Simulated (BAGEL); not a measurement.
# C2H3N (SMILES [C-]#[N+]C): HF/def2-SVPD (density fitting with cc-pvqz-jkfit)

What is the energy change on altering one bond length of C2H3N at HF/def2-SVPD (density fitting with cc-pvqz-jkfit)? 

Program for the calculation: BAGEL 1.2.2.

1 further run of the same task is left out (it didn't finish).

**The experiment to reproduce.**

NIST CCCBDB quotes, for the gas: dipole moment 3.85 D.

The results are compared with them further down.

## (1) The molecule

C2H3N: 6 atoms, total charge 0, spin state singlet. SMILES: `[C-]#[N+]C`. Geometry: relaxed at PBE0-D4/def2-TZVP.

Bond lengths: C1–N2 1.164 Å, N2–C3 1.409 Å, C3–H4 1.091 Å, C3–H5 1.091 Å, C3–H6 1.091 Å. Angles: C1–N2–C3 180.0°, N2–C3–H4 109.9°, N2–C3–H5 109.9°, N2–C3–H6 109.9°, H4–C3–H5 109.1°, H4–C3–H6 109.1°, H5–C3–H6 109.1°.

## (2) The energy at HF/def2-SVPD (density fitting with cc-pvqz-jkfit)

hf.json

```json
{ "bagel": [

{
  "title": "molecule",
  "basis": "def2-svpd.json",
  "df_basis": "cc-pvqz-jkfit",
  "angstrom": true,
  "geometry": [
    { "atom": "C", "xyz": [       0.799440,      -1.723200,       0.884040 ] },
    { "atom": "N", "xyz": [       0.355210,      -0.765800,       0.392860 ] },
    { "atom": "C", "xyz": [      -0.182520,       0.393390,      -0.201820 ] },
    { "atom": "H", "xyz": [      -1.130780,       0.156250,      -0.686030 ] },
    { "atom": "H", "xyz": [       0.510850,       0.783150,      -0.948300 ] },
    { "atom": "H", "xyz": [      -0.352210,       1.156210,       0.559240 ] }
  ]
},

{
  "title": "hf"
},

{
  "title": "print",
  "file": "orbitals.molden",
  "orbitals": true
}

]}
```

The basis set def2-SVPD is read from a file made from the Basis Set Exchange's data (not shown).

Run with:

```sh
$ BAGEL_NUM_THREADS=1 BAGEL hf.json > hf.out
```

The log of the run:

```text
* using 1 threads per process

  ===============================================================
  ===============================================================

  *** Geometry ***

  { "atom" : "C", "xyz" : [      1.510723,     -3.256376,      1.670593 ] },
  { "atom" : "N", "xyz" : [      0.671250,     -1.447152,      0.742398 ] },
  { "atom" : "C", "xyz" : [     -0.344913,      0.743399,     -0.381385 ] },
  { "atom" : "H", "xyz" : [     -2.136865,      0.295270,     -1.296409 ] },
  { "atom" : "H", "xyz" : [      0.965367,      1.479939,     -1.792027 ] },
  { "atom" : "H", "xyz" : [     -0.665580,      2.184920,      1.056810 ] },

  Number of auxiliary basis functions:      471

  Since a DF basis is specified, we compute 2- and 3-index integrals:
    o Being stored without compression. Storage requirement is 0.027 GB

  Number of basis functions:       84
  Number of electrons      :       22

    * METHOD: MOLECULE                             0.19

  *** RHF ***

  === Nuclear Repulsion ===
    60.3515969150

      * DIIS with orbital gradients will be used.

  === RHF iteration (def2-svpd.json) ===
      0       -131.71478801          0.01315467           0.03
      1       -131.78021473          0.00822457           0.03
      2       -131.79744602          0.00225130           0.03
      3       -131.79960196          0.00055757           0.03
      4       -131.79974453          0.00009205           0.03
      5       -131.79974973          0.00001845           0.03
      6       -131.79974993          0.00000653           0.03
      7       -131.79974995          0.00000162           0.03
      8       -131.79974995          0.00000045           0.03
      9       -131.79974995          0.00000009           0.03
     10       -131.79974995          0.00000002           0.03
     11       -131.79974995          0.00000001           0.03
    * SCF iteration converged.

    * Permanent dipole moment:
           (    0.546295,    -1.177575,     0.604121) a.u.

    * METHOD: HF                                   0.50

    * METHOD: PRINT                                0.02

  ===============================================================
```

Run time: 0.86 s. Hardware: 1 thread of Arm Neoverse V1, shared host; peak memory 0.093 GiB.

## (3) The distorted shape at the same level

calc.json

```json
{ "bagel" : [

{
  "title" : "molecule",
  "basis" : "def2-svpd.json",
  "df_basis" : "cc-pvqz-jkfit",
  "angstrom" : true,
  "geometry" : [
    { "atom" : "C", "xyz" : [    1.083946,   -1.652051,    1.029317 ] },
    { "atom" : "N", "xyz" : [    0.639716,   -0.694651,    0.538137 ] },
    { "atom" : "C", "xyz" : [    0.101986,    0.464539,   -0.056543 ] },
    { "atom" : "H", "xyz" : [   -1.130780,    0.156250,   -0.686030 ] },
    { "atom" : "H", "xyz" : [    0.795356,    0.854299,   -0.803023 ] },
    { "atom" : "H", "xyz" : [   -0.067704,    1.227359,    0.704517 ] }
  ]
},
{ "title" : "hf" },
{ "title" : "print", "file" : "orbitals.molden", "orbitals" : true }

]}
```

The basis set def2-SVPD is read from a file made from the Basis Set Exchange's data (not shown).

Run with:

```sh
$ BAGEL_NUM_THREADS=1 BAGEL calc.json > calc.out
```

The log of the run:

```text
* using 1 threads per process

  ===============================================================
  ===============================================================

  *** Geometry ***

  { "atom" : "C", "xyz" : [      2.048361,     -3.121924,      1.945127 ] },
  { "atom" : "N", "xyz" : [      1.208888,     -1.312700,      1.016932 ] },
  { "atom" : "C", "xyz" : [      0.192726,      0.877851,     -0.106851 ] },
  { "atom" : "H", "xyz" : [     -2.136865,      0.295270,     -1.296409 ] },
  { "atom" : "H", "xyz" : [      1.503005,      1.614391,     -1.517494 ] },
  { "atom" : "H", "xyz" : [     -0.127942,      2.319372,      1.331344 ] },

  Number of auxiliary basis functions:      471

  Since a DF basis is specified, we compute 2- and 3-index integrals:
    o Being stored without compression. Storage requirement is 0.027 GB

  Number of basis functions:       84
  Number of electrons      :       22

    * METHOD: MOLECULE                             0.20

  *** RHF ***

  === Nuclear Repulsion ===
    59.3316343111

      * DIIS with orbital gradients will be used.

  === RHF iteration (def2-svpd.json) ===
      0       -131.67289962          0.01287033           0.03
      1       -131.73837446          0.00803952           0.03
      2       -131.75535819          0.00223407           0.03
      3       -131.75750237          0.00056797           0.03
      4       -131.75764969          0.00008843           0.03
      5       -131.75765483          0.00001698           0.03
      6       -131.75765504          0.00000528           0.03
      7       -131.75765507          0.00000250           0.03
      8       -131.75765507          0.00000128           0.03
      9       -131.75765507          0.00000054           0.03
     10       -131.75765507          0.00000020           0.03
     11       -131.75765507          0.00000005           0.03
     12       -131.75765507          0.00000001           0.03
     13       -131.75765507          0.00000000           0.03
    * SCF iteration converged.

    * Permanent dipole moment:
           (    0.457737,    -1.150806,     0.546800) a.u.

    * METHOD: HF                                   0.54

    * METHOD: PRINT                                0.02

  ===============================================================
```

Wall time 0.89 s (1 thread of Arm Neoverse V1, shared host); peak memory 0.093 GiB.

## (4) Summary of results

Level: HF/def2-SVPD (density fitting with cc-pvqz-jkfit).

| quantity | value |
| --- | --- |
| first shape: total energy | -131.79975 Eh |
| first shape: dipole moment | 3.64 D |
| first shape: HOMO energy | -12.72 eV |
| first shape: LUMO energy | 2.41 eV |
| first shape: HOMO–LUMO gap | 15.13 eV |
| distorted shape: total energy | -131.75766 Eh |
| distorted shape: dipole moment | 3.44 D |
| distorted shape: HOMO energy | -12.39 eV |
| distorted shape: LUMO energy | 2.28 eV |
| distorted shape: HOMO–LUMO gap | 14.67 eV |
| energy change with the C3–H4 bond stretched from 1.091 to 1.418 Å | 1.145 eV |

**Reading.** With the C3–H4 bond stretched from 1.091 to 1.418 Å the energy rises by 1.15 eV (26 kcal/mol). The first shape isn't relaxed at this level, so the change isn't measured from a minimum. The measured dipole moment is 3.85 D (NIST CCCBDB); the computed value is 0.21 D (5 %) too low.
